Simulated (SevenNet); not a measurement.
## Spinel CdIn2S4

Computed with the machine-learned potential SevenNet-0 (trained on PBE and PBE+U data).

Cell: relaxed at this level.

| Quantity | Value |
|---|---|
| lattice parameter a | 11.027 Å |
| volume per atom | 23.94 Å³/atom |
| bulk modulus B0 | 61.7 GPa |

Measured, for comparison: lattice constant a 10.838 Å, equilibrium volume per atom 22.73 Å³/atom (temperature not stated, not corrected to a static lattice; as tabulated in Krasnenko and Brik (2014), arXiv:1310.3228); bulk modulus 78 GPa (temperature not stated, not corrected to a static lattice, high-pressure X-ray diffraction (their note d); as tabulated in Krasnenko and Brik (2014), arXiv:1310.3228). Computed (rounded) less measured: lattice constant a +1.7 %, equilibrium volume per atom +5.3 %, bulk modulus -21 %.

A machine-learned potential is trained on density-functional data: it inherits that level's misses and adds fitting errors of its own.

Note: this model's volume lies 5 % above that of the starting cell (a measured, published or database cell).
